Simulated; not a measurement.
**Na: computed property card**

Na:
Space group Im-3m (No. 229); a = b = c = 4.171 Å, α = β = γ = 90.00°

```json
[
 {"atom": "Na", "site": "2a", "symmetry": "m-3m", "x": "0.0000", "y": "0.0000", "z": "0.0000"}
]
```
(The calculation used a cell of 1 atom; values per cell refer to that cell.)

Space group Im-3m (No. 229), bcc (W type); conventional cell a = 4.171 Å, b = 4.171 Å, c = 4.171 Å, α = 90.00°, β = 90.00°, γ = 90.00°.

Method: plane-wave PAW PBEsol. Structure relaxed to zero pressure with the same functional. Other levels are named where they apply.

### Cell and energy

```json
{
 "volume_per_atom": "36.28 Å³",
 "density": "1.05 g/cm³"
}
```

### Electronic structure

```json
{
 "electronic_character": "metallic (no gap)",
 "Density of states at the Fermi level": "0.47 states/eV per atom (mean over ±0.08 eV)"
}
```

### Mechanics

```json
{
  "Bulk modulus (Birch–Murnaghan fit)": "7.9 GPa",
  "Pressure derivative B′": "3.7",
  "Elastic constants (relaxed ions, GPa)": "C11 = 8.8, C12 = 7.4, C44 = 6.4",
  "mechanical_stability": "stable (all eigenvalues of C positive)",
  "hill_bulk_and_shear_moduli": "7.9 and 2.8 GPa",
  "Young's modulus": "7.6 GPa",
  "Poisson's ratio": "0.34",
  "debye_temperature_from_the_elastic_constants": "165 K"
}
```

Measured values beside these (the calculation is for a static lattice, so differences also hold thermal and zero-point effects unless the basis says static lattice):

| quantity | measured | PBEsol | basis and source |
|---|---|---|---|
| a (Å) | 4.214 | 4.171 | static lattice; 0 K; static lattice: zero-point anharmonic expansion removed; as given in Daniel Mejia-Rodriguez, S. B. Trickey, Physical review. B. (2018), arXiv:1807.09216 |
| B₀ (GPa) | 7.9 | 7.9 | static lattice; 0 K; 0 K value with the zero-point phonon effect removed; as given in Daniel Mejia-Rodriguez, S. B. Trickey, Physical review. B. (2018), arXiv:1807.09216 |
| C11 (GPa) | 8.2 | 8.8 | temperature not stated; as given in arXiv:1601.06701 |
| C12 (GPa) | 6.7 | 7.4 | temperature not stated; as given in arXiv:1601.06701 |
| C44 (GPa) | 5.5 | 6.4 | temperature not stated; as given in arXiv:1601.06701 |

The PBEsol relaxation kept the symmetry of its start. As this level gives no gap, shear constants depend on the k-mesh and smearing (Fermi–Dirac, 0.1 eV here).

Potentials: the later of the program's two PAW sets.
